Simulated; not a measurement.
# The cluster SnBr2: one molecule under many settings

How do the results and run time of the cluster SnBr2 respond when the settings are drawn wide?

Computed with an electronic-structure code, Gaussian basis. Level: the settings change from run to run.

## (1) The geometry

The geometry comes from an earlier relaxation with r2SCAN-D4 in a triple-zeta def2 set; it is a stationary point. Sn takes a core potential in def2 sets; no spin-orbit term is included.

3 atoms, charge 0, spin multiplicity 1.

Atoms are counted from 1 here; the program's logs count them from 0.

Bond lengths: Sn1–Br2 2.523 Å, Sn1–Br3 2.523 Å. Angles: Br2–Sn1–Br3 99.2°.

## (2) PBE0/def2-TZVP

This run has atoms shaken by 0.15 Å, D4 dispersion, the search for lower states set to off.

Input file in.yaml:

```yaml
crystal:
  periodic: [false, false, false]
  atoms:
    - {symbol: Sn, position_ang: [-0.192532, 0.441496, 0.797114]}
    - {symbol: Br, position_ang: [0.485607, -2.043788, 0.329346]}
    - {symbol: Br, position_ang: [-0.047248, 1.509435, -1.277656]}
basis:
  gaussian: {orbitals: def2-TZVP}
hamiltonian: {xc: {name: PBE0}, dispersion: d4}
scf: {lower_state_search: off}
```

Run with:

```bash
$ dft run in.yaml --threads 4 --pin off --events-out ev --progress --plain --max-ram 3916MiB
```

Standard output:

```text
Functional definition: PBE0
  name "PBE0"
  cite "Adamo & Barone, J. Chem. Phys. 110, 6158 (1999) doi:10.1063/1.478522"
  cite "Perdew, Burke & Ernzerhof, Phys. Rev. Lett. 77, 3865 (1996) doi:10.1103/PhysRevLett.77.3865"
  parent pbe
  parameter a = 0.25
  parameter kappa = 0.804
  parameter beta = 0.06672455060314922
  exchange = (1 - a)*pbe_x(kappa = kappa, mu = beta*pi^2/3) + a*exact_x
  correlation = pbe_c(beta = beta)
these checks for a lower state are left out or cut short: stability, starts, cluster_reference, orbital_swaps, neighbouring_geometries, increment
1287 factors; their error is unknown
mean field evaluation 1: about -145909.3805 eV, gradient 1.6e1 eV
mean field evaluation 2: about -145908.3357 eV, gradient 2.5e1 eV
mean field evaluation 4: about -145910.2390 eV, gradient 1.0e0 eV
mean field evaluation 8: about -145911.1935 eV, gradient 1.5e-1 eV
mean field evaluation 16: about -145911.1935 eV, gradient 6.7e-6 eV
mean field -145911.19353822 eV, -5362.1374603704 hartree, gradient 7.2e-7 eV, S^2 0.000000; 0 other end points of the search recorded, 0 dependent functions left out
reference -145911.19356421 eV, -5362.1374613256 hartree; 46, 46 occupied and 100, 100 virtual orbitals, 1287 factors
Total energy: -145911.29539127 eV, -5362.1412034009 hartree
Checks for a lower state left out: stability, starts, cluster_reference, orbital_swaps, neighbouring_geometries, increment
```

It took 1.2 s on 4 threads of Arm Neoverse V2, shared host.

## (3) B3LYP/x2c-TZVPPall

Options: charge -1, multiplicity 2, restricted open-shell orbitals.

Input file in.yaml:

```yaml
crystal:
  periodic: [false, false, false]
  atoms:
    - {symbol: Sn, position_ang: [-0.492666, 0.444567, 0.864141]}
    - {symbol: Br, position_ang: [0.278448, -1.923464, 0.461428]}
    - {symbol: Br, position_ang: [0.214219, 1.478887, -1.325570]}
basis:
  gaussian: {orbitals: x2c-TZVPPall}
total_charge: -1
magnetization: {spin_polarized: false, initial_magnetization: 1}
hamiltonian: {xc: {name: B3LYP}}
output: {forces: true}
```

Same command.

Standard output, shortened:

```text
Functional definition: B3LYP
  name "B3LYP"
  cite "Stephens, Devlin, Chabalowski & Frisch, J. Phys. Chem. 98, 11623 (1994) doi:10.1021/j100096a001"
  cite "Becke, Phys. Rev. A 38, 3098 (1988) doi:10.1103/PhysRevA.38.3098"
  cite "Lee, Yang & Parr, Phys. Rev. B 37, 785 (1988) doi:10.1103/PhysRevB.37.785"
  cite "Vosko, Wilk & Nusair, Can. J. Phys. 58, 1200 (1980) doi:10.1139/p80-159"
[...]
1230 factors; integrals over basis functions are off by at most 6.4e-4 eV
[...]
mean field -309924.49991024 eV, -11389.5152973300 hartree, gradient 3.2e-5 eV, S^2 0.750000; 0 other end points of the search recorded, 0 dependent functions left out
[...]
reference -309924.50013109 eV, -11389.5153054461 hartree; 61, 60 occupied and 95, 96 virtual orbitals, 1230 factors
Total energy: -309924.50013109 eV, -11389.5153054461 hartree
Relativity: scalar
Atom 0 at    -0.492666     0.444567     0.864141 Å, force    -0.897149     0.809563     1.573608 eV/Å
Atom 1 at     0.278448    -1.923464     0.461428 Å, force     0.468363    -1.453037    -0.236234 eV/Å
Atom 2 at     0.214219     1.478887    -1.325570 Å, force     0.428786     0.643474    -1.337374 eV/Å
Dipole moment:    -0.103728     0.093601     0.181940 e Å
```

Wall time 7.5 s (4 threads of Arm Neoverse V2, shared host); peak memory 0.58 GiB.

Largest force 1.984 eV/Å.

## (4) r2SCAN50/def2-SVP

This run has multiplicity 3, a grid of angular degree 47, D4 dispersion.

Input file in.yaml:

```yaml
crystal:
  periodic: [false, false, false]
  atoms:
    - {symbol: Sn, position_ang: [-0.492666, 0.444567, 0.864141]}
    - {symbol: Br, position_ang: [0.278448, -1.923464, 0.461428]}
    - {symbol: Br, position_ang: [0.214219, 1.478887, -1.325570]}
basis:
  gaussian: {orbitals: def2-SVP, final_grid: {core_spheres: 20, valence_spheres: 16, degree: 47}}
magnetization: {spin_polarized: true, initial_magnetization: 2}
hamiltonian: {xc: {name: r2SCAN50}, dispersion: d4}
scf: {omitted_lower_state_checks: [starts]}
output: {forces: true}
```

Launched as before.

Standard output, shortened:

```text
Functional definition: r2SCAN50
  name "r2SCAN50"
  cite "Bursch, Neugebauer, Ehlert & Grimme, J. Chem. Phys. 156, 134105 (2022) doi:10.1063/5.0086040"
  cite "Furness, Kaplan, Ning, Perdew & Sun, J. Phys. Chem. Lett. 11, 8208 (2020) doi:10.1021/acs.jpclett.0c02405"
  cite "Furness, Kaplan, Ning, Perdew & Sun, J. Phys. Chem. Lett. 11, 9248 (2020) doi:10.1021/acs.jpclett.0c03077"
  parent r2scan
[...]
948 factors; integrals over basis functions are off by at most 3.1e-4 eV
[...]
mean field -145907.68412852 eV, -5362.0084919425 hartree, gradient 2.5e-5 eV, S^2 2.012919; 0 other end points of the search recorded, 0 dependent functions left out
[...]
reference -145907.68413432 eV, -5362.0084921558 hartree; 47, 45 occupied and 43, 45 virtual orbitals, 948 factors
Total energy: -145907.72018054 eV, -5362.0098168300 hartree
Atom 0 at    -0.492666     0.444567     0.864141 Å, force     0.378835    -0.341850    -0.664480 eV/Å
Atom 1 at     0.278448    -1.923464     0.461428 Å, force    -0.188469     0.120678     0.358631 eV/Å
Atom 2 at     0.214219     1.478887    -1.325570 Å, force    -0.190366     0.221173     0.305849 eV/Å
Dipole moment:    -0.246315     0.222268     0.432039 e Å
Checks for a lower state left out: starts
```

Wall time 6.5 s (4 threads of Arm Neoverse V2, shared host).

Largest force 0.838 eV/Å, dipole 2.62 D, ⟨S²⟩ 2.013.

## (5) B97M-V/def2-TZVP

Options: atoms shaken by 0.03 Å.

Input file in.yaml:

```yaml
crystal:
  periodic: [false, false, false]
  atoms:
    - {symbol: Sn, position_ang: [-0.488032, 0.422219, 0.813050]}
    - {symbol: Br, position_ang: [0.266025, -1.989278, 0.449577]}
    - {symbol: Br, position_ang: [0.283894, 1.475730, -1.311419]}
basis:
  gaussian: {orbitals: def2-TZVP}
hamiltonian: {xc: {name: B97M-V}}
```

Same command.

Standard output, shortened:

```text
Functional definition: B97M-V
  name "B97M-V"
  cite "Mardirossian & Head-Gordon, J. Chem. Phys. 142, 074111 (2015) doi:10.1063/1.4907719"
  cite "Becke, J. Chem. Phys. 107, 8554 (1997) doi:10.1063/1.475007"
  cite "Vydrov & Van Voorhis, J. Chem. Phys. 133, 244103 (2010) doi:10.1063/1.3521275"
  # Of w^i u^j: cxij and so on, Table III.
[...]
  gx(w, u) = cx00 + cx01*u + cx02*u^2 + (cx10 + cx11*u)*w
  gss(w, u) = css00 + css02*u^2 + css10*w + (css32*w^3 + css42*w^4)*u^2
  gos(w, u) = cos00 + cos01*u + cos03*u^3 + cos10*w + cos32*w^3*u^2
[...]
      + integral(e_c_pw_mod_opposite_spin*gos(b97_w_opposite, b97_u_opposite)) + vv10(b, c)
1140 factors; their error is unknown
[...]
mean field -145902.21648717 eV, -5361.8075598292 hartree, gradient 4.3e-5 eV, S^2 0.000000; 0 other end points of the search recorded, 0 dependent functions left out
reference -145902.21653743 eV, -5361.8075616761 hartree; 46, 46 occupied and 100, 100 virtual orbitals, 1140 factors
Total energy: -145902.21653743 eV, -5361.8075616761 hartree
```

Run time: 5.5 s. Hardware: 4 threads of Arm Neoverse V2, shared host.

## (6) All runs side by side

```
             level  charge  multiplicity  geometry  functions  energy (eV)   time
    PBE0/def2-TZVP       0             1    shaken        146  -145911.295  1.2 s
B3LYP/x2c-TZVPPall      -1             2   relaxed        156  -309924.500  7.5 s
 r2SCAN50/def2-SVP       0             3   relaxed         90  -145907.720  6.5 s
  B97M-V/def2-TZVP       0             1    shaken        146  -145902.217  5.5 s
```

## (7) Summary of results

```
quantity                      value
    runs                          4
quickest      PBE0/def2-TZVP, 1.2 s
 slowest  B3LYP/x2c-TZVPPall, 7.5 s
```

The runs differ in state or geometry as well as level, so their energies can't be set against each other. B3LYP/x2c-TZVPPall took 6 times as long as PBE0/def2-TZVP. The jobs differ in tasks and options as well as level.
